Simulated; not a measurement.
System: zinc-blende AlAs. Method: r²SCANh (plane waves, PAW).

Total energies, extrapolated to zero smearing (they compare only within this program, potentials and cutoff; free atoms with spin allowed, lowest state found):

| system | energy (eV/atom) |
|---|---|
| zinc-blende AlAs, relaxed | -2702.9325 |
| free Al atom | -536.7702 |
| free As atom | -4861.4341 |

Question: Work out the cohesive energy per atom.

Answer: E_coh = [1 × (-536.7702) + 1 × (-4861.4341)]/2 − (-2702.9325) = 3.83 eV/atom. The reference value is 3.82 eV/atom (measured, static lattice: zero-point vibration energy added, our sources range from 3.82 to 4.00; as tabulated in Mejia-Rodriguez and Trickey (2018), arXiv:1807.09216), a difference of +0.01 eV/atom.

The PAW data were made under PBE.
